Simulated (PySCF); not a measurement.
# OH (SMILES [OH]) at UPBE/6-31G(d) (spherical functions)

Aim: the energy change on altering one bond length of OH at UPBE/6-31G* (spherical functions), from 2 runs. Input form: a Python script.

The calculation is run with PySCF 2.14.0.

9 further runs of the same task are left out: 2 that didn't finish, 7 set aside as unsound or not needed.

**What is known from experiment.**

The best established values for the free radical concern the A ²Σ⁺–X ²Π transition. Comb-referenced laser-induced fluorescence on a cold molecular beam puts the v = 0 origin of A at 971954529.2 MHz for ¹⁶OH and at 973940524.8 MHz for ¹⁶OD, the latter with errors of 0.021 and 0.062 MHz [1]. These are origins of an effective Hamiltonian written in N². The stretch is softer in A than in X, so zero-point energy lowers the origin by roughly 280 cm⁻¹ in OH and 200 cm⁻¹ in OD relative to the difference between the potential minima.

For OD, a fit to earlier term values gives 32528.873 cm⁻¹, counted from the lowest X level [2]. This is about 42 cm⁻¹ above the beam value because the zero of energy differs.

The rotational constants of A (v = 0) are 508601.5809 ± 0.0053 MHz for OH and 271124.841 ± 0.013 MHz for OD [1]. For X (v = 0), a global fit from earlier work gives 555661.4693 and 296158.6891 MHz [1], while another set based on earlier data has 18.5504 and 9.8831 cm⁻¹ [2]. The two OH values differ by about 0.016 cm⁻¹, probably through the form of the Hamiltonian. The spin-orbit constant of X in OH, also from earlier data, is −139.0746 cm⁻¹ [2].

Hyperfine constants of A (v = 0) come from fits that join the beam lines to earlier splittings. For the proton, b_F is 772.077 ± 0.026 MHz and c is 161.732 ± 0.068 MHz; for the deuteron they are 118.468 ± 0.020 and 24.863 ± 0.056 MHz, with eQq₀ = 0.277 ± 0.026 MHz [1]. The ratios of H to D, near 6.5, are those expected from the nuclear moments.

The D ²Σ⁻ state was measured by vacuum-ultraviolet Fourier-transform absorption in discharges through water vapour and helium. Counted from the lowest X level, its v = 0 and v = 1 origins are 81798.3457 ± 0.0084 and 84361.745 ± 0.033 cm⁻¹ in OH, and 81904.8700 ± 0.0092 and 83813.5024 ± 0.0059 cm⁻¹ in OD [2]. The vibrational intervals are thus 2563.40 and 1908.63 cm⁻¹. In OD, B is 8.22893 ± 0.00045 cm⁻¹ for v = 0 and 8.0568 ± 0.0059 cm⁻¹ for v = 1 [2].

Matrix values are less direct. The OH stretch lies at 3548.5 cm⁻¹ in irradiated, carbon-doped solid argon at 10 K [4]. A harmonic frequency for the free radical should be roughly 190 cm⁻¹ higher, mostly through anharmonicity, with some 20 cm⁻¹ due to the matrix. In solid neon at 7 K, OH from photolysed trace water shows sharp lines at 308 and 283 nm [3], which match the 0–0 and 1–0 bands of A–X.

The most doubtful value for structural comparison is B = 15.201 ± 0.014 cm⁻¹ for D (v = 0) in OH, a locally perturbed level fitted with higher-order terms [2]. It is about two per cent below what mass scaling from OD gives.

Sources

[1] "Precision spectra of $A\, ^2\Sigma^+,v'=0 \leftarrow X\, ^2\Pi_{3/2},v''=0,J''=3/2$ transitions in $^{16}$OH and $^{16}$OD" (2018, arXiv:1805.10194)
[2] "High-resolution one-photon absorption spectroscopy of the $D\,{}^2\Sigma^- \leftarrow X\,{}^2\Pi$ system of radical OH and OD" (2017, arXiv:1709.02509)
[3] "Can neutral and ionized PAHs be carriers of the UV extinction bump and the diffuse interstellar bands?" (2011, arXiv:1108.2972)
[4] "Laboratory experiments on the low temperature formation of carbonaceous grains in the ISM" (2017, arXiv:1710.08445)

This is context; the session makes no direct comparison.

**1. The system as given**

OH: 2 atoms, total charge 0, spin state doublet. As SMILES, `[OH]`. Geometry: relaxed at PBE0-D4/def2-TZVP.

Bond lengths: O1–H2 0.973 Å.

**2. A single-point energy at UPBE/6-31G(d) (spherical functions)**

The input, job.py:

```python
from pyscf import gto, dft

mol = gto.M(
    atom=[
    ('O', (0.415880, -0.133150, 0.214550)),
    ('H', (-0.415880, 0.133150, -0.214550)),
],
    basis='6-31g*',
    spin=1,
    charge=0,
    verbose=4,
    max_memory=1860,
)

myscf = dft.UKS(mol)
myscf.xc = 'pbe'
myscf.grids.level = 5
myscf.conv_tol = 1e-10
myscf.kernel()
if not myscf.converged:
    myscf = myscf.newton().run(myscf.mo_coeff, myscf.mo_occ)

energy = myscf.e_tot
print('Final energy', energy)
```

Started as:

```sh
$ OMP_NUM_THREADS=1 python job.py
```

Output:

```text
PySCF version 2.14.0

[INPUT] num. atoms = 2
[INPUT] num. electrons = 9
[INPUT] charge = 0
[INPUT] spin (= nelec alpha-beta = 2S) = 1
[INPUT] symmetry False subgroup None
[INPUT] Mole.unit = angstrom
[INPUT] Symbol           X                Y                Z      unit          X                Y                Z       unit  Magmom
[INPUT]  1 O      0.415880000000  -0.133150000000   0.214550000000 AA    0.785899300684  -0.251617033486   0.405440740025 Bohr   0.0
[INPUT]  2 H     -0.415880000000   0.133150000000  -0.214550000000 AA   -0.785899300684   0.251617033486  -0.405440740025 Bohr   0.0

nuclear repulsion = 4.35057424174363
number of shells = 8
number of NR pGTOs = 31
number of NR cGTOs = 16
basis = 6-31g*
ecp = {}

******** <class 'pyscf.dft.uks.UKS'> ********
method = UKS
initial guess = minao
damping factor = 0
level_shift factor = 0
DIIS = <class 'pyscf.scf.diis.CDIIS'>
diis_start_cycle = 1
diis_space = 8
diis_damp = 0
SCF conv_tol = 1e-10
SCF conv_tol_grad = None
SCF max_cycles = 50
direct_scf = True
direct_scf_tol = 1e-13
number electrons alpha = 5  beta = 4
XC library pyscf.dft.libxc version 7.0.0
    S. Lehtola, C. Steigemann, M. J.T. Oliveira, and M. A.L. Marques.,  SoftwareX 7, 1–5 (2018)
XC functionals = pbe
    J. P. Perdew, K. Burke, and M. Ernzerhof.,  Phys. Rev. Lett. 77, 3865 (1996)
    J. P. Perdew, K. Burke, and M. Ernzerhof.,  Phys. Rev. Lett. 78, 1396 (1997)
    J. P. Perdew, K. Burke, and M. Ernzerhof.,  Phys. Rev. Lett. 77, 3865 (1996)
    J. P. Perdew, K. Burke, and M. Ernzerhof.,  Phys. Rev. Lett. 78, 1396 (1997)
radial grids:
    Treutler-Ahlrichs [JCP 102, 346 (1995); DOI:10.1063/1.469408] (M4) radial grids

becke partition: Becke, JCP 88, 2547 (1988); DOI:10.1063/1.454033
pruning grids: <function nwchem_prune>
grids dens level: 5
symmetrized grids: False
atomic radii adjust function: <function treutler_atomic_radii_adjust>
small_rho_cutoff = 0
Set gradient conv threshold to 1e-05
tot grids = 66520
init E= -75.5776336557173
[... the frontier-level lines of each cycle are left out ...]



cycle= 1 E= -75.6015151630344  delta_E= -0.0239  |g|= 0.277  |ddm|= 0.842
cycle= 2 E= -75.5738205861448  delta_E= 0.0277  |g|= 0.386  |ddm|= 0.523
cycle= 3 E= -75.6344428060889  delta_E= -0.0606  |g|= 0.0113  |ddm|= 0.314
cycle= 4 E= -75.6344979966909  delta_E= -5.52e-05  |g|= 0.00322  |ddm|= 0.00949
cycle= 5 E= -75.634503259394  delta_E= -5.26e-06  |g|= 0.000382  |ddm|= 0.00298
cycle= 6 E= -75.6345034233202  delta_E= -1.64e-07  |g|= 5.31e-05  |ddm|= 0.000719
cycle= 7 E= -75.6345034264648  delta_E= -3.14e-09  |g|= 6.66e-06  |ddm|= 0.000114
cycle= 8 E= -75.6345034265007  delta_E= -3.59e-11  |g|= 9.96e-07  |ddm|= 1.18e-05
Extra cycle  E= -75.6345034265045  delta_E= -3.84e-12  |g|= 7.5e-07  |ddm|= 6.69e-06
converged SCF energy = -75.6345034265045  <S^2> = 0.75162413  2S+1 = 2.0016235
Final energy -75.6345034265045
```

It took 1.3 s on 1 thread of Arm Neoverse V2, shared host; peak memory 0.17 GiB.

**3. The distorted shape**

The input, geometry.xyz:

```xyz
2

O      1.081264    -0.346182     0.557818
H     -0.415880     0.133150    -0.214550
```

The input, run.py:

```python
from pyscf import gto, dft

mol = gto.Mole()
mol.atom = 'geometry.xyz'
mol.max_memory = 1860
mol.spin = 1
mol.verbose = 3
mol.basis = '6-31g*'
mol.build()

ks = dft.UKS(mol, xc='pbe')
ks.conv_tol = 1e-10
ks.grids.level = 5
ks.kernel()
if not ks.converged:
    ks = ks.newton().run(ks.mo_coeff, ks.mo_occ)

e_final = ks.e_tot
print(f'total energy: {e_final:.8f} hartree')
```

Started as:

```sh
$ OMP_NUM_THREADS=1 python run.py
```

Output:

```text
converged SCF energy = -75.5180535200777  <S^2> = 0.95779608  2S+1 = 2.1979955
total energy: -75.51805352 hartree
```

Wall time 1.8 s (1 thread of Arm Neoverse V2, shared host); peak memory 0.17 GiB.

**4. Summary of results**

Level: UPBE/6-31G* (spherical functions).

| quantity | value |
| --- | --- |
| first shape: total energy | -75.63450 Eh |
| first shape: dipole moment | 1.72 D |
| first shape: HOMO energy (highest over α and β) | -6.43 eV |
| first shape: LUMO energy (lowest over α and β) | -5.61 eV |
| first shape: ⟨S²⟩ | 0.752 |
| distorted shape: total energy | -75.51805 Eh |
| distorted shape: dipole moment | 1.51 D |
| distorted shape: HOMO energy (highest over α and β) | -6.10 eV |
| distorted shape: LUMO energy (lowest over α and β) | -5.21 eV |
| distorted shape: ⟨S²⟩ | 0.958 |
| energy change with the O1–H2 bond stretched from 0.973 to 1.751 Å | 3.169 eV |

In words: With the O1–H2 bond stretched from 0.973 to 1.751 Å the energy rises by 3.17 eV (306 kJ/mol). The first shape isn't relaxed at this level, so the change isn't measured from a minimum. ⟨S²⟩ (distorted shape) is 0.96 where a pure doublet has 0.75: the reference is spin-contaminated.
